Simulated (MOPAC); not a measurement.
Job for MOPAC: PM7 on C3H9N (SMILES CN(C)C).

```
PM7 1SCF PRECISE CHARGE=0 THREADS=1
C3H9N

C      1.33712998 1    -0.58817897 1     3.05881051 1
N      0.01418823 1     0.05095834 1     2.86990270 1
C      0.07276847 1     1.45276164 1     3.34513937 1
C     -1.00561912 1    -0.68988342 1     3.64803489 1
H      1.61717269 1    -0.58067843 1     4.11478834 1
H      2.07367446 1    -0.04350185 1     2.47419488 1
H      1.28506320 1    -1.61066198 1     2.69443658 1
H      0.33831372 1     1.48567093 1     4.40437337 1
H     -0.89899939 1     1.91385699 1     3.19017884 1
H      0.81398994 1     1.98869897 1     2.75835541 1
H     -0.75412215 1    -0.68217963 1     4.71117333 1
H     -1.97280410 1    -0.22008643 1     3.49057071 1
H     -1.04758107 1    -1.71242162 1     3.28252084 1
```

The log:

```
*******************************************************************************
 **                                                                           **
 **                              MOPAC v23.2.5                                **
 **                                                                           **
 *******************************************************************************
 ** MOPAC's Digital Object Identifier: https://doi.org/10.5281/zenodo.6511958 **
 **                                                                           **
 ** Please cite the open-source release paper for use of this MOPAC version:  **
 ** J. E. Moussa and J. J. P. Stewart (2026)                                  **
 ** MOPAC: An open-source semiempirical molecular orbital program             **
 ** J. Open Source Softw., 11(119), 8025, https://doi.org/10.21105/joss.08025 **
 *******************************************************************************

                              PM7 CALCULATION RESULTS

 *******************************************************************************
 *  PM7        - The PM7 Hamiltonian to be used
 *
 *
 *
 *                 CHARGE ON SYSTEM = 0
 *
 *
 *
 *  PRECISE    - TIGHTER CRITERIA TO BE USED
 *  1SCF       - DO 1 SCF AND THEN STOP
 *  THREADS=1  - MULTI-THREADING NOT USED
 *  T=         - A TIME OF 172800.0 SECONDS REQUESTED
 *  DUMP=N     - RESTART FILE WRITTEN EVERY 7200.0 SECONDS REQUESTED
 *******************************************************************************
PM7 1SCF PRECISE CHARGE=0 THREADS=1
 C3H9N

   ATOM   CHEMICAL          X               Y               Z
  NUMBER   SYMBOL      (ANGSTROMS)     (ANGSTROMS)     (ANGSTROMS)

     1       C          1.33712998  *  -0.58817897  *   3.05881051  *
     2       N          0.01418823  *   0.05095834  *   2.86990270  *
     3       C          0.07276847  *   1.45276164  *   3.34513937  *
     4       C         -1.00561912  *  -0.68988342  *   3.64803489  *
     5       H          1.61717269  *  -0.58067843  *   4.11478834  *
     6       H          2.07367446  *  -0.04350185  *   2.47419488  *
     7       H          1.28506320  *  -1.61066198  *   2.69443658  *
     8       H          0.33831372  *   1.48567093  *   4.40437337  *
     9       H         -0.89899939  *   1.91385699  *   3.19017884  *
    10       H          0.81398994  *   1.98869897  *   2.75835541  *
    11       H         -0.75412215  *  -0.68217963  *   4.71117333  *
    12       H         -1.97280410  *  -0.22008643  *   3.49057071  *
    13       H         -1.04758107  *  -1.71242162  *   3.28252084  *



          CARTESIAN COORDINATES

    NO.       ATOM           X           Y           Z

     1         C          1.3371     -0.5882      3.0588
     2         N          0.0142      0.0510      2.8699
     3         C          0.0728      1.4528      3.3451
     4         C         -1.0056     -0.6899      3.6480
     5         H          1.6172     -0.5807      4.1148
     6         H          2.0737     -0.0435      2.4742
     7         H          1.2851     -1.6107      2.6944
     8         H          0.3383      1.4857      4.4044
     9         H         -0.8990      1.9139      3.1902
    10         H          0.8140      1.9887      2.7584
    11         H         -0.7541     -0.6822      4.7112
    12         H         -1.9728     -0.2201      3.4906
    13         H         -1.0476     -1.7124      3.2825

 General Reference for PM7:
 "Optimization of Parameters for Semiempirical Methods VI: More Modifications to the
 NDDO Approximations and Re-optimization of Parameters", J. J. P. Stewart, J. Mol. Mod., 1:32, 19 (2013)
 https://link.springer.com/article/10.1007/s00894-012-1667-x

           Empirical Formula: C3 H9 N  =    13 atoms



      MOLECULAR POINT GROUP   :   C3v


      RHF CALCULATION, NO. OF DOUBLY OCCUPIED LEVELS = 13


 -------------------------------------------------------------------------------
 PM7 1SCF PRECISE CHARGE=0 THREADS=1
 C3H9N



     1SCF WAS SPECIFIED, SO BFGS WAS NOT USED
     SCF FIELD WAS ACHIEVED


                              PM7 CALCULATION
                                                       MOPAC v23.2.5 Linux




          FINAL HEAT OF FORMATION =         -4.35581 KCAL/MOL =     -18.22470 KJ/MOL


          COSMO AREA              =        111.43 SQUARE ANGSTROMS
          COSMO VOLUME            =         98.04 CUBIC ANGSTROMS

          IONIZATION POTENTIAL    =          8.918121 EV
          HOMO LUMO ENERGIES (EV) =         -8.918  2.935
          NO. OF FILLED LEVELS    =         13
          MOLECULAR WEIGHT        =         59.1108         POINT GROUP:  C3v

          MOLECULAR DIMENSIONS (Angstroms)

            Atom       Atom       Distance
            H    13    H    10     4.17594
            H    12    H     7     3.61649
            H     8    N     2     1.58847


          SCF CALCULATIONS        =          1





   ATOM   CHEMICAL          X               Y               Z
  NUMBER   SYMBOL      (ANGSTROMS)     (ANGSTROMS)     (ANGSTROMS)

     1       C          1.33712998  *  -0.58817897  *   3.05881051  *
     2       N          0.01418823  *   0.05095834  *   2.86990270  *
     3       C          0.07276847  *   1.45276164  *   3.34513937  *
     4       C         -1.00561912  *  -0.68988342  *   3.64803489  *
     5       H          1.61717269  *  -0.58067843  *   4.11478834  *
     6       H          2.07367446  *  -0.04350185  *   2.47419488  *
     7       H          1.28506320  *  -1.61066198  *   2.69443658  *
     8       H          0.33831372  *   1.48567093  *   4.40437337  *
     9       H         -0.89899939  *   1.91385699  *   3.19017884  *
    10       H          0.81398994  *   1.98869897  *   2.75835541  *
    11       H         -0.75412215  *  -0.68217963  *   4.71117333  *
    12       H         -1.97280410  *  -0.22008643  *   3.49057071  *
    13       H         -1.04758107  *  -1.71242162  *   3.28252084  *

                             CARTESIAN COORDINATES

   1    C        1.337129980    -0.588178970     3.058810510
   2    N        0.014188230     0.050958340     2.869902700
   3    C        0.072768470     1.452761640     3.345139370
   4    C       -1.005619120    -0.689883420     3.648034890
   5    H        1.617172690    -0.580678430     4.114788340
   6    H        2.073674460    -0.043501850     2.474194880
   7    H        1.285063200    -1.610661980     2.694436580
   8    H        0.338313720     1.485670930     4.404373370
   9    H       -0.898999390     1.913856990     3.190178840
  10    H        0.813989940     1.988698970     2.758355410
  11    H       -0.754122150    -0.682179630     4.711173330
  12    H       -1.972804100    -0.220086430     3.490570710
  13    H       -1.047581070    -1.712421620     3.282520840


           Empirical Formula: C3 H9 N  =    13 atoms



      MOLECULAR POINT GROUP   :   C3v


                  EIGENVALUES
 -35.11485 -24.62500 -24.62456 -21.89032 -16.09457 -15.90235 -15.90217 -13.61009
 -13.60982 -12.79142 -12.40557 -12.40552  -8.91812   2.93538   4.73347   4.73352
   5.69126   5.69131   5.71183   5.89794   5.95817   5.95817   6.49291   6.78796
   6.78798


              NET ATOMIC CHARGES AND DIPOLE CONTRIBUTIONS

  ATOM NO.   TYPE          CHARGE      No. of ELECS.   s-Pop       p-Pop
    1          C          -0.285827        4.2858     1.06168     3.22415
    2          N          -0.368294        5.3683     1.69368     3.67461
    3          C          -0.285832        4.2858     1.06168     3.22415
    4          C          -0.285833        4.2858     1.06168     3.22415
    5          H           0.117587        0.8824     0.88241
    6          H           0.145497        0.8545     0.85450
    7          H           0.145510        0.8545     0.85449
    8          H           0.117589        0.8824     0.88241
    9          H           0.145499        0.8545     0.85450
   10          H           0.145510        0.8545     0.85449
   11          H           0.117588        0.8824     0.88241
   12          H           0.145511        0.8545     0.85449
   13          H           0.145496        0.8545     0.85450
 DIPOLE           X         Y         Z       TOTAL
 POINT-CHG.     0.275     0.017     1.098     1.133
 HYBRID         0.192     0.012     0.763     0.787
 SUM            0.467     0.028     1.862     1.920


          ATOMIC ORBITAL ELECTRON POPULATIONS

     Atom    s        px        py        pz
    1  C   1.06168   0.96583   1.12253   1.13578
    2  N   1.69368   1.08860   1.05930   1.52671
    3  C   1.06168   1.16778   0.94164   1.11472
    4  C   1.06168   1.04628   1.10620   1.07167
    5  H   0.88241
    6  H   0.85450
    7  H   0.85449
    8  H   0.88241
    9  H   0.85450
   10  H   0.85449
   11  H   0.88241
   12  H   0.85449
   13  H   0.85450

 **********************
 *                    *
 * JOB ENDED NORMALLY *
 *                    *
 **********************




 == MOPAC DONE ==
```

The run finished.

Cost: roughly 0.04 core-seconds.
